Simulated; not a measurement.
With DFT-PBE with PAW potentials, BeO in the wurtzite structure (P6_3mc) relaxes to a = 2.712 Å, c = 4.404 Å. Be has 4 nearest neighbours from 1.66 Å (tetrahedral); O has 4 nearest neighbours from 1.66 Å (tetrahedral). Its formation energy from the elements is -2.72 eV/atom, with no fitted shifts.

It is gapped at this level: 7.46 eV (direct). The valence maximum lies at Γ and the conduction minimum at Γ. Electrons at the band edge weigh 0.53, 0.60, 0.60 mₑ (principal values). The hole mass is 0.38, 3.4, 3.4 mₑ (principal values).

An equation-of-state fit gives a bulk modulus of 209 GPa.

Measured, for comparison: gap (eV) 11.29 [Γ/Γ; static lattice; as given in Anna Miglio, Véronique Brousseau-Couture, Emile Godbout et al., npj Computational Materials (2020), arXiv:2011.12765] against 7.46. The calculation is for a static lattice.

Symmetry was held in the PBE relaxation. The references are the lowest solids computed at this level, not always the standard phases (solids in place of the gases).

Potentials: the earlier of the program's two PAW sets.
